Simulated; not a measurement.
hcp Re, treated with PBEsol (PAW).

Settings: plane-wave cutoff 520 eV, 30×30×14 k mesh (along the axes of the cell as run), Fermi–Dirac smearing 0.057 eV (set by the program), no spin polarisation, scalar-relativistic PAW data made under PBE.

Cell (measured lattice):

Re is taken in the hexagonal space group P6₃/mmc (No. 194), the hcp (Mg type) structure, Pearson symbol hP2. Cell: a = b = 2.761 Å, c = 4.458 Å, α = β = 90.00°, γ = 120.00°. Re on 2c is coordinated by 12 Re at 2.741–2.761 Å (anticuboctahedral). (Neighbours: up to the widest gap in distance over summed covalent radii, below 1.35, at either atom.)

**Question.** What does this level give for the Voigt–Reuss–Hill shear modulus (Hill average), elastic constant C66, elastic constant C44, elastic constant C11, elastic constant C33, elastic constant C12 and elastic constant C13?

**Answer.** 
- Voigt–Reuss–Hill shear modulus (Hill average): 182 GPa
- elastic constant C66: 178 GPa
- elastic constant C44: 167 GPa
- elastic constant C11: 625 GPa
- elastic constant C33: 679 GPa
- elastic constant C12: 269 GPa
- elastic constant C13: 220 GPa

Measured, for comparison: elastic constant C44 161 GPa, elastic constant C11 616 GPa, elastic constant C33 683 GPa, elastic constant C12 273 GPa, elastic constant C13 206 GPa (temperature not stated, not corrected to a static lattice; as tabulated in Mehl and Papaconstantopoulos (1996), arXiv:mtrl-th/9602003). Computed (rounded) less measured: elastic constant C44 +4 %, elastic constant C11 +1 %, elastic constant C33 -0.6 %, elastic constant C12 -1 %, elastic constant C13 +7 %. A static lattice is as a rule a little smaller and stiffer than an uncorrected measurement, which narrows the difference in the elastic constant C44, elastic constant C11, elastic constant C13 and would widen misses of the other sign.

Note: the cell isn't this level's own, so it is under some stress, which shifts stiffness and frequencies.

Elastic constants are with the ions relaxed.

Spin–orbit coupling is not included.

Static lattice: no zero-point or thermal effects.

The program is a quantum-chemistry and plane-wave code.
